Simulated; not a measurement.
# C2H5NS: a spread of methods and bases

Aim: run C2H5NS under a spread of inputs, and see what each costs and gives.

The runs use an electronic-structure code, Gaussian basis; the settings change from run to run.

## (1) The geometry

The structure was relaxed beforehand with PBE0-D4 in a triple-zeta def2 set.

9 atoms, charge 0, spin multiplicity 1.

Atoms are counted from 1 here; the program's logs count them from 0.

Bond lengths: C1–S2 1.793 Å, C1–H5 1.090 Å, C1–H6 1.089 Å, C1–H7 1.089 Å, S2–C3 1.737 Å, C3–N4 1.265 Å, C3–H8 1.096 Å, N4–H9 1.018 Å. Angles: S2–C1–H5 106.6°, S2–C1–H6 110.2°, S2–C1–H7 110.2°, H5–C1–H6 110.3°, H5–C1–H7 110.3°, H6–C1–H7 109.2°, C1–S2–C3 100.4°, S2–C3–N4 123.6°, S2–C3–H8 111.0°, N4–C3–H8 125.4°, C3–N4–H9 110.8°.

## (2) wB97/cc-pVDZ

Set apart from the defaults: multiplicity 3, density fitting with cc-pVTZ-jkfit, high accuracy.

in.yaml

```yaml
crystal:
  periodic: [false, false, false]
  atoms:
    - {symbol: C, position_ang: [-0.188189, 1.092012, -0.937644]}
    - {symbol: S, position_ang: [1.194456, -0.012041, -0.649517]}
    - {symbol: C, position_ang: [0.552645, -0.988780, 0.634909]}
    - {symbol: N, position_ang: [-0.603519, -0.830875, 1.123878]}
    - {symbol: H, position_ang: [0.113323, 1.765326, -1.739635]}
    - {symbol: H, position_ang: [-0.412788, 1.656627, -0.033915]}
    - {symbol: H, position_ang: [-1.068844, 0.523168, -1.232283]}
    - {symbol: H, position_ang: [1.279311, -1.744721, 0.953086]}
    - {symbol: H, position_ang: [-0.777797, -1.506915, 1.864120]}
basis:
  gaussian: {orbitals: cc-pVDZ, fitting: {mean_field: cc-pVTZ-jkfit}}
magnetization: {spin_polarized: true, initial_magnetization: 2}
hamiltonian: {xc: {name: wB97}}
accuracy: high
output: {forces: true}
```

On the command line:

```sh
> dft run in.yaml --threads 2 --pin off --events-out ev --progress --plain --max-ram 4352MiB
```

Output:

```text
Functional definition: wB97
  name "wB97"
  cite "Chai & Head-Gordon, J. Chem. Phys. 128, 084106 (2008) doi:10.1063/1.2834918"
  cite "Becke, J. Chem. Phys. 107, 8554 (1997) doi:10.1063/1.475007"
  parameter omega = 0.4/bohr
  parameter cx1 = 1.13116
  parameter cx2 = -2.74915
  parameter cx3 = 12.0900
  parameter cx4 = -5.71642
  parameter css1 = -2.55352
  parameter css2 = 11.8926
  parameter css3 = -26.9452
  parameter css4 = 17.0927
  parameter cos1 = 3.99051
  parameter cos2 = -17.0066
  parameter cos3 = 1.07292
  parameter cos4 = 8.88211
  # The coefficients of nought are those of the uniform gas.
  exchange = spin_sum(e_x_unif_sr(omega)*poly(b97_u_x, 1, cx1, cx2, cx3, cx4)) + exact_x_lr(omega)
  correlation = spin_sum(e_c_pw_same_spin*poly(b97_u_same, 1, css1, css2, css3, css4))
      + integral(e_c_pw_opposite_spin*poly(b97_u_opposite, 1, cos1, cos2, cos3, cos4))
508 factors; integrals over basis functions are off by at most 3.9e-2 eV
508 factors; integrals over basis functions are off by at most 5.7e-7 eV
mean field evaluation 1: about -14469.6229 eV, gradient 3.3e1 eV
mean field evaluation 2: about -14469.6439 eV, gradient 3.5e1 eV
mean field evaluation 4: about -14475.0256 eV, gradient 1.6e0 eV
mean field evaluation 8: about -14475.0989 eV, gradient 2.1e-1 eV
mean field evaluation 16: about -14475.1035 eV, gradient 1.1e-3 eV
mean field evaluation 32: about -14475.1035 eV, gradient 4.3e-7 eV
mean field -14475.10351614 eV, -531.9502426405 hartree, gradient 4.3e-8 eV, S^2 2.009326; 2 other end points of the search recorded, 0 dependent functions left out
the calculation of the forces begins
reference -14475.10351533 eV, -531.9502426107 hartree; 21, 19 occupied and 64, 66 virtual orbitals, 508 factors
Total energy: -14475.10351533 eV, -531.9502426107 hartree
Atom 0 at    -0.188189     1.092012    -0.937644 Å, force     0.306938     0.067110    -0.230126 eV/Å
Atom 1 at     1.194456    -0.012041    -0.649517 Å, force    -0.891067    -0.240694     0.721831 eV/Å
Atom 2 at     0.552645    -0.988780     0.634909 Å, force    10.084014    -1.815046    -3.852838 eV/Å
Atom 3 at    -0.603519    -0.830875     1.123878 Å, force    -9.328378     1.914414     3.342739 eV/Å
Atom 4 at     0.113323     1.765326    -1.739635 Å, force     0.030428     0.247755    -0.251927 eV/Å
Atom 5 at    -0.412788     1.656627    -0.033915 Å, force    -0.050176     0.127565     0.289246 eV/Å
Atom 6 at    -1.068844     0.523168    -1.232283 Å, force    -0.241353    -0.203146    -0.060892 eV/Å
Atom 7 at     1.279311    -1.744721     0.953086 Å, force     0.195254    -0.010459    -0.096539 eV/Å
Atom 8 at    -0.777797    -1.506915     1.864120 Å, force    -0.105661    -0.087498     0.138506 eV/Å
Dipole moment:     0.013930     0.141831    -0.143018 e Å
```

Run time: 33 s. Hardware: 2 threads of Arm Neoverse V2, shared host; peak memory 0.61 GiB.

Largest force 10.947 eV/Å, dipole 0.97 D, ⟨S²⟩ 2.009.

## (3) wB97/def2-TZVP

Options: atoms shaken by 0.03 Å, finite nuclei.

in.yaml

```yaml
crystal:
  periodic: [false, false, false]
  atoms:
    - {symbol: C, position_ang: [-0.178361, 1.114159, -0.908973]}
    - {symbol: S, position_ang: [1.162436, 0.036849, -0.609840]}
    - {symbol: C, position_ang: [0.538904, -1.000694, 0.634891]}
    - {symbol: N, position_ang: [-0.600113, -0.826790, 1.050028]}
    - {symbol: H, position_ang: [0.054585, 1.758027, -1.709097]}
    - {symbol: H, position_ang: [-0.415157, 1.678995, -0.065239]}
    - {symbol: H, position_ang: [-1.041007, 0.500766, -1.292654]}
    - {symbol: H, position_ang: [1.294756, -1.759742, 0.959082]}
    - {symbol: H, position_ang: [-0.801530, -1.559685, 1.825711]}
basis:
  gaussian: {orbitals: def2-TZVP, nuclear_model: gaussian}
hamiltonian: {xc: {name: wB97}}
output: {forces: true}
```

The command is unchanged.

Output:

```text
Functional definition: wB97
  name "wB97"
  cite "Chai & Head-Gordon, J. Chem. Phys. 128, 084106 (2008) doi:10.1063/1.2834918"
  cite "Becke, J. Chem. Phys. 107, 8554 (1997) doi:10.1063/1.475007"
  parameter omega = 0.4/bohr
  parameter cx1 = 1.13116
  parameter cx2 = -2.74915
  parameter cx3 = 12.0900
  parameter cx4 = -5.71642
  parameter css1 = -2.55352
  parameter css2 = 11.8926
  parameter css3 = -26.9452
  parameter css4 = 17.0927
  parameter cos1 = 3.99051
  parameter cos2 = -17.0066
  parameter cos3 = 1.07292
  parameter cos4 = 8.88211
  # The coefficients of nought are those of the uniform gas.
  exchange = spin_sum(e_x_unif_sr(omega)*poly(b97_u_x, 1, cx1, cx2, cx3, cx4)) + exact_x_lr(omega)
  correlation = spin_sum(e_c_pw_same_spin*poly(b97_u_same, 1, css1, css2, css3, css4))
      + integral(e_c_pw_opposite_spin*poly(b97_u_opposite, 1, cos1, cos2, cos3, cos4))
996 factors; their error is unknown
319 factors; integrals over basis functions are off by at most 1.6e-5 eV
mean field evaluation 1: about -14476.4753 eV, gradient 4.7e1 eV
mean field evaluation 2: about -14476.5597 eV, gradient 4.7e1 eV
mean field evaluation 4: about -14480.9841 eV, gradient 2.0e0 eV
mean field evaluation 8: about -14481.0008 eV, gradient 7.0e-2 eV
mean field evaluation 16: about -14480.9731 eV, gradient 8.7e-5 eV
mean field -14480.97309481 eV, -532.1659456780 hartree, gradient 1.7e-5 eV, S^2 0.000000; 0 other end points of the search recorded, 0 dependent functions left out
the calculation of the forces begins
reference -14480.97308536 eV, -532.1659453310 hartree; 20, 20 occupied and 140, 140 virtual orbitals, 996 factors
Total energy: -14480.97308536 eV, -532.1659453310 hartree
Atom 0 at    -0.178361     1.114159    -0.908973 Å, force    -1.551385    -2.059916    -1.266113 eV/Å
Atom 1 at     1.162436     0.036849    -0.609840 Å, force     1.614947    -0.361800    -0.349828 eV/Å
Atom 2 at     0.538904    -1.000694     0.634891 Å, force     3.124622    -0.236982    -1.257150 eV/Å
Atom 3 at    -0.600113    -0.826790     1.050028 Å, force    -3.411210    -1.841526     3.405682 eV/Å
Atom 4 at     0.054585     1.758027    -1.709097 Å, force     0.745592     0.892870    -1.018262 eV/Å
Atom 5 at    -0.415157     1.678995    -0.065239 Å, force    -0.680746     0.833086     1.502520 eV/Å
Atom 6 at    -1.041007     0.500766    -1.292654 Å, force     0.538438     0.684085     0.779372 eV/Å
Atom 7 at     1.294756    -1.759742     0.959082 Å, force    -0.571937     0.443583    -0.164180 eV/Å
Atom 8 at    -0.801530    -1.559685     1.825711 Å, force     0.191678     1.646602    -1.632040 eV/Å
Dipole moment:     0.020203    -0.122210     0.096583 e Å
```

It took 5.5 s on 2 threads of Arm Neoverse V2, shared host.

Largest force 5.160 eV/Å, dipole 0.75 D.

## (4) CAM-B3LYP/cc-pVTZ-DK

in.yaml

```yaml
crystal:
  periodic: [false, false, false]
  atoms:
    - {symbol: C, position_ang: [-0.188189, 1.092012, -0.937644]}
    - {symbol: S, position_ang: [1.194456, -0.012041, -0.649517]}
    - {symbol: C, position_ang: [0.552645, -0.988780, 0.634909]}
    - {symbol: N, position_ang: [-0.603519, -0.830875, 1.123878]}
    - {symbol: H, position_ang: [0.113323, 1.765326, -1.739635]}
    - {symbol: H, position_ang: [-0.412788, 1.656627, -0.033915]}
    - {symbol: H, position_ang: [-1.068844, 0.523168, -1.232283]}
    - {symbol: H, position_ang: [1.279311, -1.744721, 0.953086]}
    - {symbol: H, position_ang: [-0.777797, -1.506915, 1.864120]}
basis:
  gaussian: {orbitals: cc-pVTZ-DK}
hamiltonian: {xc: {name: CAM-B3LYP}}
output: {forces: true}
```

Same command.

Output:

```text
Functional definition: CAM-B3LYP
  name "CAM-B3LYP"
  cite "Yanai, Tew & Handy, Chem. Phys. Lett. 393, 51 (2004) doi:10.1016/j.cplett.2004.06.011"
  cite "Iikura, Tsuneda, Yanai & Hirao, J. Chem. Phys. 115, 3540 (2001) doi:10.1063/1.1383587"
  cite "Becke, Phys. Rev. A 38, 3098 (1988) doi:10.1103/PhysRevA.38.3098"
  cite "Lee, Yang & Parr, Phys. Rev. B 37, 785 (1988) doi:10.1103/PhysRevB.37.785"
  cite "Vosko, Wilk & Nusair, Can. J. Phys. 58, 1200 (1980) doi:10.1139/p80-159"
  parameter alpha = 0.19
  parameter beta = 0.46
  parameter omega = 0.33/bohr
  parameter ac = 0.81
  # Exact exchange under (alpha + beta erf(omega r))/r, Becke's under what is left of 1/r.
  exchange = (1 - alpha - beta)*b88_x + beta*b88_x_sr(omega) + alpha*exact_x + beta*exact_x_lr(omega)
  correlation = (1 - ac)*vwn5_c + ac*lyp_c
1094 factors; their error is unknown
264 factors; integrals over basis functions are off by at most 1.2e-5 eV
mean field evaluation 1: about -14504.7973 eV, gradient 5.9e1 eV
mean field evaluation 2: about -14499.5221 eV, gradient 7.5e1 eV
mean field evaluation 4: about -14511.8559 eV, gradient 4.3e0 eV
mean field evaluation 8: about -14511.8973 eV, gradient 1.2e-1 eV
mean field evaluation 16: about -14511.8933 eV, gradient 5.2e-5 eV
mean field -14511.89333783 eV, -533.3022436507 hartree, gradient 5.2e-5 eV, S^2 0.000000; 0 other end points of the search recorded, 0 dependent functions left out
the calculation of the forces begins
reference -14511.89345085 eV, -533.3022478039 hartree; 20, 20 occupied and 174, 174 virtual orbitals, 1094 factors
Total energy: -14511.89345085 eV, -533.3022478039 hartree
Relativity: scalar
Atom 0 at    -0.188189     1.092012    -0.937644 Å, force    -0.206062     0.184460    -0.059322 eV/Å
Atom 1 at     1.194456    -0.012041    -0.649517 Å, force     0.218718     0.004304    -0.126618 eV/Å
Atom 2 at     0.552645    -0.988780     0.634909 Å, force    -0.222878    -0.157508     0.275264 eV/Å
Atom 3 at    -0.603519    -0.830875     1.123878 Å, force     0.282647    -0.117116    -0.045954 eV/Å
Atom 4 at     0.113323     1.765326    -1.739635 Å, force    -0.050569    -0.059093     0.083155 eV/Å
Atom 5 at    -0.412788     1.656627    -0.033915 Å, force     0.010065    -0.053957    -0.112425 eV/Å
Atom 6 at    -1.068844     0.523168    -1.232283 Å, force     0.088882     0.081072     0.031858 eV/Å
Atom 7 at     1.279311    -1.744721     0.953086 Å, force    -0.120318     0.073453    -0.003637 eV/Å
Atom 8 at    -0.777797    -1.506915     1.864120 Å, force    -0.000485     0.044383    -0.042323 eV/Å
Dipole moment:     0.055000    -0.091965     0.057058 e Å
```

Run time: 4 s. Hardware: 2 threads of Arm Neoverse V2, shared host.

Largest force 0.388 eV/Å, dipole 0.58 D.

## (5) B97M-V/def2-TZVPD

Changes to in.yaml since step 4:

```diff
@@ -13,4 +13,4 @@
 basis:
-  gaussian: {orbitals: cc-pVTZ-DK}
-hamiltonian: {xc: {name: CAM-B3LYP}}
+  gaussian: {orbitals: def2-TZVPD}
+hamiltonian: {xc: {name: B97M-V}}
 output: {forces: true}
```

Launched as before.

Output:

```text
Functional definition: B97M-V
  name "B97M-V"
  cite "Mardirossian & Head-Gordon, J. Chem. Phys. 142, 074111 (2015) doi:10.1063/1.4907719"
  cite "Becke, J. Chem. Phys. 107, 8554 (1997) doi:10.1063/1.475007"
  cite "Vydrov & Van Voorhis, J. Chem. Phys. 133, 244103 (2010) doi:10.1063/1.3521275"
  # Of w^i u^j: cxij and so on, Table III.
  parameter cx00 = 1.000
  parameter cx01 = 1.308
  parameter cx02 = 1.901
  parameter cx10 = 0.416
  parameter cx11 = 3.070
  parameter css00 = 1.000
  parameter css02 = -1.855
  parameter css10 = -5.668
  parameter css32 = -20.497
  parameter css42 = -20.364
  parameter cos00 = 1.000
  parameter cos01 = 1.573
  parameter cos03 = -6.298
  parameter cos10 = 2.535
  parameter cos32 = -6.427
  parameter b = 6.0
  parameter c = 0.01
  gx(w, u) = cx00 + cx01*u + cx02*u^2 + (cx10 + cx11*u)*w
  gss(w, u) = css00 + css02*u^2 + css10*w + (css32*w^3 + css42*w^4)*u^2
  gos(w, u) = cos00 + cos01*u + cos03*u^3 + cos10*w + cos32*w^3*u^2
  exchange = spin_sum(e_x_unif_s*gx(b97_w, b97_u_x))
  correlation = spin_sum(e_c_pw_mod_same_spin*gss(b97_w, b97_u_same))
      + integral(e_c_pw_mod_opposite_spin*gos(b97_w_opposite, b97_u_opposite)) + vv10(b, c)
1075 factors; their error is unknown
mean field evaluation 1: about -14466.4606 eV, gradient 7.6e1 eV
mean field evaluation 2: about -14370.4226 eV, gradient 1.7e2 eV
mean field evaluation 4: about -14478.6336 eV, gradient 1.7e1 eV
mean field evaluation 8: about -14479.3148 eV, gradient 9.2e-2 eV
mean field evaluation 16: about -14479.2907 eV, gradient 3.7e-4 eV
mean field -14479.29071165 eV, -532.1041192374 hartree, gradient 5.8e-5 eV, S^2 0.000000; 0 other end points of the search recorded, 0 dependent functions left out
the calculation of the forces begins
reference -14479.29078367 eV, -532.1041218842 hartree; 20, 20 occupied and 182, 182 virtual orbitals, 1075 factors
Total energy: -14479.29078367 eV, -532.1041218842 hartree
Atom 0 at    -0.188189     1.092012    -0.937644 Å, force    -0.085610     0.090829    -0.036457 eV/Å
Atom 1 at     1.194456    -0.012041    -0.649517 Å, force    -0.053105    -0.045500     0.070836 eV/Å
Atom 2 at     0.552645    -0.988780     0.634909 Å, force     0.175260    -0.133215     0.032119 eV/Å
Atom 3 at    -0.603519    -0.830875     1.123878 Å, force    -0.107146     0.000063     0.057814 eV/Å
Atom 4 at     0.113323     1.765326    -1.739635 Å, force    -0.075770    -0.111543     0.146495 eV/Å
Atom 5 at    -0.412788     1.656627    -0.033915 Å, force     0.025744    -0.086546    -0.159470 eV/Å
Atom 6 at    -1.068844     0.523168    -1.232283 Å, force     0.139066     0.108275     0.048103 eV/Å
Atom 7 at     1.279311    -1.744721     0.953086 Å, force    -0.080281     0.110502    -0.060960 eV/Å
Atom 8 at    -0.777797    -1.506915     1.864120 Å, force     0.061843     0.067135    -0.098481 eV/Å
Dipole moment:     0.051652    -0.055077     0.023805 e Å
```

Wall time 10 s (2 threads of Arm Neoverse V2, shared host).

Largest force 0.222 eV/Å, dipole 0.38 D.

## (6) HSE06/def2-mTZVP

Set apart from the defaults: D4 dispersion, the search for lower states set to off.

Changes to in.yaml since step 5:

```diff
@@ -13,4 +13,4 @@
 basis:
-  gaussian: {orbitals: def2-TZVPD}
-hamiltonian: {xc: {name: B97M-V}}
-output: {forces: true}
+  gaussian: {orbitals: def2-mTZVP}
+hamiltonian: {xc: {name: HSE06}, dispersion: d4}
+scf: {lower_state_search: off}
```

Same command.

Output:

```text
Functional definition: HSE06
  name "HSE06"
  cite "Heyd, Scuseria & Ernzerhof, J. Chem. Phys. 118, 8207 (2003) doi:10.1063/1.1564060"
  cite "Krukau, Vydrov, Izmaylov & Scuseria, J. Chem. Phys. 125, 224106 (2006) doi:10.1063/1.2404663"
  cite "Heyd & Scuseria, J. Chem. Phys. 120, 7274 (2004) doi:10.1063/1.1668634"
  cite "Ernzerhof & Perdew, J. Chem. Phys. 109, 3313 (1998) doi:10.1063/1.476928"
  cite "Perdew, Burke & Ernzerhof, Phys. Rev. Lett. 77, 3865 (1996) doi:10.1103/PhysRevLett.77.3865"
  parent pbe
  parameter a = 0.25
  parameter omega = 0.11/bohr
  # The whole range is PBE's own exchange, as in plane waves. The composition of these papers is wPBEh.
  exchange = pbe_x - a*pbe_x_sr(omega) + a*exact_x_sr(omega)
  correlation = pbe_c
these checks for a lower state are left out or cut short: stability, starts, cluster_reference, orbital_swaps, neighbouring_geometries, increment
955 factors; their error is unknown
101 factors; integrals over basis functions are off by at most 3.5e-7 eV
mean field evaluation 1: about -14461.8286 eV, gradient 7.2e1 eV
mean field evaluation 2: about -14436.1379 eV, gradient 1.2e2 eV
mean field evaluation 4: about -14472.6026 eV, gradient 1.3e1 eV
mean field evaluation 8: about -14472.9715 eV, gradient 2.3e-1 eV
mean field evaluation 16: about -14473.0116 eV, gradient 6.6e-5 eV
mean field -14473.01156682 eV, -531.8733649209 hartree, gradient 2.5e-6 eV, S^2 0.000000; 0 other end points of the search recorded, 0 dependent functions left out
reference -14473.01160246 eV, -531.8733662309 hartree; 20, 20 occupied and 74, 74 virtual orbitals, 955 factors
Total energy: -14473.14479026 eV, -531.8782607922 hartree
Checks for a lower state left out: stability, starts, cluster_reference, orbital_swaps, neighbouring_geometries, increment
```

Wall time 0.9 s (2 threads of Arm Neoverse V2, shared host).

## (7) r2SCANh/pcseg-2

Set apart from the defaults: D3(BJ) with three-body dispersion.

Changes to in.yaml since step 6:

```diff
@@ -13,4 +13,3 @@
 basis:
-  gaussian: {orbitals: def2-mTZVP}
-hamiltonian: {xc: {name: HSE06}, dispersion: d4}
-scf: {lower_state_search: off}
+  gaussian: {orbitals: pcseg-2}
+hamiltonian: {xc: {name: r2SCANh}, dispersion: d3bjatm}
```

The command is unchanged.

Output:

```text
Functional definition: r2SCANh
  name "r2SCANh"
  cite "Bursch, Neugebauer, Ehlert & Grimme, J. Chem. Phys. 156, 134105 (2022) doi:10.1063/5.0086040"
  cite "Furness, Kaplan, Ning, Perdew & Sun, J. Phys. Chem. Lett. 11, 8208 (2020) doi:10.1021/acs.jpclett.0c02405"
  cite "Furness, Kaplan, Ning, Perdew & Sun, J. Phys. Chem. Lett. 11, 9248 (2020) doi:10.1021/acs.jpclett.0c03077"
  parent r2scan
  parameter a = 0.1
  parameter k0 = 0.174
  parameter k1 = 0.065
  parameter a1 = 4.9479
  exchange = (1 - a)*r2scan_x(k0 = k0, k1 = k1, a1 = a1) + a*exact_x
  correlation = r2scan_c
982 factors; their error is unknown
mean field evaluation 1: about -14466.1805 eV, gradient 7.7e1 eV
mean field evaluation 2: about -14415.9137 eV, gradient 1.5e2 eV
mean field evaluation 4: about -14478.3916 eV, gradient 2.0e1 eV
mean field evaluation 8: about -14479.2302 eV, gradient 7.2e-2 eV
mean field evaluation 16: about -14479.2159 eV, gradient 4.8e-5 eV
mean field -14479.21585157 eV, -532.1013681803 hartree, gradient 4.8e-5 eV, S^2 0.000000; 0 other end points of the search recorded, 0 dependent functions left out
reference -14479.21586367 eV, -532.1013686249 hartree; 20, 20 occupied and 174, 174 virtual orbitals, 982 factors
Total energy: -14479.26766208 eV, -532.1032721813 hartree
```

It took 3.7 s on 2 threads of Arm Neoverse V2, shared host.

## (8) PBEsol/def2-SVP

This run has charge -1, multiplicity 2, restricted open-shell orbitals, D4 dispersion.

Changes to in.yaml since step 7:

```diff
@@ -13,3 +13,5 @@
 basis:
-  gaussian: {orbitals: pcseg-2}
-hamiltonian: {xc: {name: r2SCANh}, dispersion: d3bjatm}
+  gaussian: {orbitals: def2-SVP}
+total_charge: -1
+magnetization: {spin_polarized: false, initial_magnetization: 1}
+hamiltonian: {xc: {name: PBEsol}, dispersion: d4}
```

Launched as before.

Output:

```text
Functional definition: PBEsol
  name "PBEsol"
  cite "Perdew et al., Phys. Rev. Lett. 100, 136406 (2008) doi:10.1103/PhysRevLett.100.136406"
  cite "Perdew, Burke & Ernzerhof, Phys. Rev. Lett. 77, 3865 (1996) doi:10.1103/PhysRevLett.77.3865"
  parent pbesol
  exchange = pbesol_x
  correlation = pbesol_c
983 factors; their error is unknown
mean field evaluation 1: about -14422.2992 eV, gradient 5.5e1 eV
mean field evaluation 2: about -14353.6365 eV, gradient 1.4e2 eV
mean field evaluation 4: about -14429.2141 eV, gradient 1.9e1 eV
mean field evaluation 8: about -14429.8841 eV, gradient 9.4e0 eV
mean field evaluation 16: about -14422.2974 eV, gradient 5.5e1 eV
mean field evaluation 32: about -14429.7770 eV, gradient 9.7e0 eV
mean field evaluation 64: about -14399.3729 eV, gradient 5.1e1 eV
mean field evaluation 96: about -14430.1673 eV, gradient 1.7e-1 eV
mean field -14430.16737854 eV, -530.2988700427 hartree, gradient 1.4e-5 eV, S^2 0.750000; 10 other end points of the search recorded, 0 dependent functions left out
reference -14430.16741165 eV, -530.2988712594 hartree; 21, 20 occupied and 64, 65 virtual orbitals, 983 factors
Total energy: -14430.23289392 eV, -530.3012776885 hartree
```

Run time: 7 s. Hardware: 2 threads of Arm Neoverse V2, shared host.

(Part 1 of 2 ends here.)
